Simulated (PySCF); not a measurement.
**SiH2 (SMILES [SiH2]) at SVWN5/SBKJC (core potential)**

What is the vertical singlet–triplet gap of SiH2 at SVWN5/SBKJC (core potential)? 

The results are computed with PySCF 2.14.0.

8 further runs of the same task are left out: 8 set aside as unsound or not needed.

## (1) The molecule

SiH2 has 3 atoms, charge 0, and is taken as a singlet. As SMILES, `[SiH2]`. The shape is that of a PBE0-D4/def2-TZVP optimisation.

Bond lengths: Si1–H2 1.525 Å, Si1–H3 1.525 Å. Angles: H2–Si1–H3 91.2°.

## (2) The energy at SVWN5/SBKJC (core potential)

The input, run.py:

```python
from pyscf import gto, dft

system = gto.Mole()
system.atom = '''
Si    -0.928233     0.885526    -0.403646
H      1.587937     1.093396     0.987382
H     -0.659703    -1.978921    -0.583736
'''
system.unit = 'bohr'
system.ecp = {'Si': 'sbkjc'}
system.basis = 'sbkjc'
system.verbose = 3
system.charge = 0
system.max_memory = 1860
system.build()

myscf = dft.RKS(system, xc='svwn')
myscf.grids.level = 5
myscf.conv_tol = 1e-10
myscf.kernel()
if not myscf.converged:
    myscf = myscf.newton().run(myscf.mo_coeff, myscf.mo_occ)

energy = myscf.e_tot
print('Final energy', energy)
```

Started as:

```sh
$ OMP_NUM_THREADS=1 python run.py
```

Output:

```text
converged SCF energy = -4.90668696192338
Final energy -4.906686961923375
```

It took 0.84 s on 1 thread of Arm Neoverse V2, shared host; peak memory 0.12 GiB.

## (3) The triplet at the same level

The input, job.py:

```python
from pyscf import gto, dft

mol = gto.M(
    atom='''
Si    -0.928233     0.885526    -0.403646
H      1.587937     1.093396     0.987382
H     -0.659703    -1.978921    -0.583736
''',
    verbose=4,
    ecp={'Si': 'sbkjc'},
    spin=2,
    max_memory=1860,
    basis='sbkjc',
    unit='bohr',
)

mf = dft.UKS(mol)
mf.xc = 'svwn'
mf.conv_tol = 1e-10
mf.grids.level = 5
mf.kernel()
if not mf.converged:
    mf = mf.newton().run(mf.mo_coeff, mf.mo_occ)

energy = mf.e_tot
print(f'total energy: {energy:.8f} hartree')
```

Started as:

```sh
$ OMP_NUM_THREADS=1 python job.py
```

Output:

```text
PySCF version 2.14.0

[INPUT] num. atoms = 3
[INPUT] num. electrons = 6
[INPUT] charge = 0
[INPUT] spin (= nelec alpha-beta = 2S) = 2
[INPUT] symmetry False subgroup None
[INPUT] Mole.unit = bohr
[INPUT] Symbol           X                Y                Z      unit          X                Y                Z       unit  Magmom
[INPUT]  1 Si    -0.491199750024   0.468600178877  -0.213600264479 AA   -0.928233000000   0.885526000000  -0.403646000000 Bohr   0.0
[INPUT]  2 H      0.840300072777   0.578600245711   0.522500052873 AA    1.587937000000   1.093396000000   0.987382000000 Bohr   0.0
[INPUT]  3 H     -0.349099793576  -1.047199895411  -0.308899788394 AA   -0.659703000000  -1.978921000000  -0.583736000000 Bohr   0.0

nuclear repulsion = 3.01808851090588
number of shells = 8
number of NR pGTOs = 22
number of NR cGTOs = 12
basis = sbkjc
ecp = {'Si': 'sbkjc'}

******** <class 'pyscf.dft.uks.UKS'> ********
method = UKS
initial guess = minao
damping factor = 0
level_shift factor = 0
DIIS = <class 'pyscf.scf.diis.CDIIS'>
diis_start_cycle = 1
diis_space = 8
diis_damp = 0
SCF conv_tol = 1e-10
SCF conv_tol_grad = None
SCF max_cycles = 50
direct_scf = True
direct_scf_tol = 1e-13
number electrons alpha = 4  beta = 2
XC library pyscf.dft.libxc version 7.0.0
    S. Lehtola, C. Steigemann, M. J.T. Oliveira, and M. A.L. Marques.,  SoftwareX 7, 1–5 (2018)
XC functionals = svwn
    P. A. M. Dirac.,  Math. Proc. Cambridge Philos. Soc. 26, 376 (1930)
    F. Bloch.,  Z. Phys. 57, 545 (1929)
    S. H. Vosko, L. Wilk, and M. Nusair.,  Can. J. Phys. 58, 1200 (1980)
radial grids:
    Treutler-Ahlrichs [JCP 102, 346 (1995); DOI:10.1063/1.469408] (M4) radial grids

becke partition: Becke, JCP 88, 2547 (1988); DOI:10.1063/1.454033
pruning grids: <function nwchem_prune>
grids dens level: 5
symmetrized grids: False
atomic radii adjust function: <function treutler_atomic_radii_adjust>
small_rho_cutoff = 0
Set gradient conv threshold to 1e-05
tot grids = 90632
init E= -4.52522773536933
[... the frontier-level lines of each cycle are left out ...]


cycle= 1 E= -4.84416025400942  delta_E= -0.319  |g|= 0.143  |ddm|= 1.41


cycle= 2 E= -4.84812987499997  delta_E= -0.00397  |g|= 0.137  |ddm|= 0.608


cycle= 3 E= -4.87020175023092  delta_E= -0.0221  |g|= 0.0132  |ddm|= 0.275


cycle= 4 E= -4.87042122765699  delta_E= -0.000219  |g|= 0.0011  |ddm|= 0.0283


cycle= 5 E= -4.87042448150874  delta_E= -3.25e-06  |g|= 0.00023  |ddm|= 0.00383


cycle= 6 E= -4.87042461070011  delta_E= -1.29e-07  |g|= 1.14e-05  |ddm|= 0.000945


cycle= 7 E= -4.87042461087268  delta_E= -1.73e-10  |g|= 1.84e-06  |ddm|= 3.37e-05


cycle= 8 E= -4.87042461087617  delta_E= -3.49e-12  |g|= 9.2e-07  |ddm|= 5.3e-06


Extra cycle  E= -4.8704246108762  delta_E= -3.38e-14  |g|= 9.15e-07  |ddm|= 3.86e-06
converged SCF energy = -4.8704246108762  <S^2> = 2.0021574  2S+1 = 3.0014379
total energy: -4.87042461 hartree
```

Run time: 1.1 s. Hardware: 1 thread of Arm Neoverse V2, shared host; peak memory 0.13 GiB.

## (4) What came out

At SVWN5/SBKJC (core potential):

| quantity | value |
| --- | --- |
| singlet: total energy | -4.90669 Eh |
| singlet: dipole moment | 1.37 D |
| singlet: HOMO energy | -5.63 eV |
| singlet: LUMO energy | -4.25 eV |
| singlet: HOMO–LUMO gap | 1.38 eV |
| triplet: total energy | -4.87042 Eh |
| triplet: dipole moment | 0.10 D |
| triplet: HOMO energy (highest over α and β) | -4.70 eV |
| triplet: ⟨S²⟩ | 2.002 |
| vertical energy of the triplet above the singlet | 0.987 eV |

**Reading.** At this shape the triplet lies 0.99 eV (22.8 kcal/mol) above the singlet. Mulliken charges (singlet) run from -0.08 on H2 to +0.16 on Si1.
